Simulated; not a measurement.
PtSe₂: computed property card

PtSe$_{2}$:
```
PtSe2
1.0
    3.74339     0.00000     0.00000
   -1.87170     3.24187     0.00000
    0.00000     0.00000     4.75498
Pt Se
1 2
Direct
  0.00000   0.00000   0.00000
  0.33333   0.66667   0.26458
  0.66667   0.33333   0.73542
```

Space group P-3m1 (No. 164), CdI2 type; conventional cell a = b = 3.7434 Å, c = 4.7550 Å, α = β = 90.00°, γ = 120.00°.

Method: plane-wave PAW LDA. Geometry: relaxed at this level of theory. Other levels are named where they apply.

**Cell and energy**

```
Item                                                          Result
-----------------------------------------------------  -------------
Volume per atom                                             19.23 Å³
Density                                                  10.16 g/cm³
Formation energy from the elements (no fitted shifts)  -0.43 eV/atom
```

**Electronic structure**

```
Quantity                                                                    Result
------------------------------------  --------------------------------------------
Electronic character                                             metallic (no gap)
Density of states at the Fermi level  0.20 states/eV per atom (mean over ±0.08 eV)
```

**Mechanics**

```
Item                                                                                                          Result
--------------------------------------------  ----------------------------------------------------------------------
Bulk modulus (Birch–Murnaghan fit)                                                                          59.3 GPa
Pressure derivative B′                                                                                          12.4
Elastic constants (relaxed ions, GPa)         C11 = 205, C12 = 69.4, C13 = 46.7, C14 = -24.1, C33 = 69.3, C44 = 46.1
Mechanical stability                                                          stable (all eigenvalues of C positive)
Hill bulk and shear moduli                                                                         77.2 and 46.5 GPa
Young's modulus                                                                                              116 GPa
Poisson's ratio                                                                                                 0.25
Debye temperature from the elastic constants                                                                   264 K
```

**Phonons**

```
Property                                       Result
-----------------------------  ----------------------
Highest zone-centre frequency               219 cm^-1
Zone-centre stability          no imaginary mode at Γ
```

Measured values beside these (the calculation is for a static lattice, so differences also hold thermal and zero-point effects unless the basis says static lattice):

| quantity | measured | LDA | basis and source |
|---|---|---|---|
| gap (eV) | 0.00 | 0.00 (no spin–orbit coupling) | semimetal, ARPES; temperature not stated; as given in Two-dimensional noble-metal chalcogenides and phosphochalcogenides, Angew. Chem. Int. Ed. (2020), anie201914886, PMC7463173 |
| a (Å) | 3.727 | 3.743 | temperature not stated; as given in Torbjörn Björkman, The Journal of Chemical Physics (2014), arXiv:1406.2436 |
| c (Å) | 5.074 | 4.755 | temperature not stated; as given in Torbjörn Björkman, The Journal of Chemical Physics (2014), arXiv:1406.2436 |

The LDA relaxation kept the symmetry of its start. No spin polarisation was allowed. The volume moved by -16 % from the start of the relaxation. A crystal of weakly bound layers computed without a dispersion correction: the cell and the soft elastic constants depend strongly on that. As this level gives no gap, shear constants depend on the k-mesh and smearing (Fermi–Dirac, 0.1 eV here). As this level gives no gap, phonon frequencies hold no LO–TO term and depend on the k-mesh and smearing (Fermi–Dirac, 0.1 eV here). The references are the lowest solids computed at this level, not always the standard phases. Spin–orbit coupling is left out wherever it is not named.

Potentials: the later of the program's two PAW sets.
